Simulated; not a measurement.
System: chalcopyrite AgGaSe2. Method: r²SCAN0 (PAW).

Settings: plane-wave cutoff 520 eV, 6×6×6 k mesh, Fermi–Dirac smearing 0.01 eV, no spin polarisation, scalar-relativistic PAW data made under PBE.

Cell (measured lattice):

```xyz
8
Lattice="2.9960 -2.9960 5.4415 -2.9960 2.9960 5.4415 -2.9960 -2.9960 -5.4415" Properties=species:S:1:pos:R:3 pbc="T T T"
Ga     0.0000     0.0000     5.4415
Ga    -2.9960     0.0000     2.7207
Ag     0.0000     0.0000     0.0000
Ag     0.0000    -2.9960     2.7208
Se    -1.2685    -1.4980     6.8019
Se    -1.4980     1.2685     4.0811
Se    -1.7275    -1.4980     1.3604
Se    -1.4980    -4.2646    -1.3604
```

Problem. What does this level give for the band gap?

Solution. 
- band gap = 2.50 eV (on the SCF k mesh)

Measured, for comparison: band gap 1.83 eV (temperature not stated, no zero-point or thermal correction, direct or pseudo-direct at Γ; as tabulated in Ghosh et al. (2024), arXiv:2401.16805).

Note: cell and atoms aren't relaxed at this level (largest force component 0.18 eV/Å, pressure 0.8 GPa).

Spin–orbit coupling is not included.

Computed values are for the static lattice.

The result took very roughly 50 core-minutes.
